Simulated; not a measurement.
Where PBE holds and where it fails for cubic perovskite BaTiO3 (cubic high-temperature phase)

Programs: an electronic-structure code.

```
property                                                       PBE  PBEsol   HSE06       reference  PBE less reference
-------------------------------------------------  ---------------  ------  ------  --------------  ------------------
equilibrium lattice constant a (Å)                           4.019   3.970   3.977               –                   –
bulk modulus (GPa)                                             163     180     186  162* (162–173)              +0.6 %
cohesive energy (eV/atom)                                     6.40    6.85       –           6.32*       +0.08 eV/atom
band gap (eV), at the measured cell, all with SOC  1.80 (indirect)    1.75    3.19            3.2*            -1.40 eV
electronic dielectric constant ε∞                             6.71    6.73       –            5.4*               +24 %
elastic constant C11 (GPa)                                     282     319     320               –                   –
elastic constant C44 (GPa)                                     119     126     138               –                   –
polycrystal shear modulus (GPa)                                106     117     122               –                   –
enthalpy of formation (eV/atom)                             -3.090  -3.221  -3.224               –                   –
Γ–Γ gap (eV), at the measured cell, all with SOC              1.86    1.81    3.22               –                   –
```

PBE is well off the measurement for the band gap (-1.40 eV, at least halved by HSE06).  In between, or not called against an uncorrected reference: bulk modulus (+0.6 %), cohesive energy (+0.08 eV/atom), high-frequency dielectric constant (+24 %). Where no measured value is used, PBE differs from HSE06 by +1.06 % in the lattice constant a; from HSE06 by -11.9 % in the elastic constant C11; from HSE06 by -13.8 % in the elastic constant C44; from HSE06 by -13.1 % in the Voigt–Reuss–Hill shear modulus; from HSE06 by +0.134 eV/atom in the formation enthalpy; from HSE06 by -1.36 eV in the direct gap at Γ.

A star marks values at room or unstated temperature without corrections; heat and zero-point motion as a rule enlarge cells and lower moduli and gaps.

Called well off beyond 0.56 eV for the band gap, 25 % for the high-frequency dielectric constant (bounds picked here from the quality of each reference); against an uncorrected reference the bulk modulus is called beyond 10 % where a correction would as a rule widen the miss, else beyond 20 %.

Brackets give the range of the sources taken for a reference, where it is wide.

Free atoms are spin-polarised, in the lowest state found; at levels without +SOC their spin–orbit coupling is left out.

Spin–orbit coupling is included in the two gap rows and left out of all others.

Differences are worked out from the printed values.

The references are measured values: bulk modulus temperature unstated, cohesive energy temperature unstated, band gap temperature unstated, high-frequency dielectric constant temperature unstated.

Unless a row names a cell, each level is at its own relaxed cell.

Density-functional gaps are differences of (generalised) Kohn–Sham levels.

Caveats: exact exchange on metals is sensitive to the k mesh and can open a false gap (HSE06); the relaxation could not lower the start's symmetry, so the cell can be a saddle point above a distorted one (PBE, PBEsol, HSE06). The program's density-functional and Hartree–Fock values are scalar-relativistic unless marked +SOC, with PAW data made under PBE.

References as tabulated in Matsushita et al. (2011), arXiv:1104.2769; Evaestov et al. (2010), arXiv:1010.1170; Ghosez et al. (1997), arXiv:cond-mat/9706294.
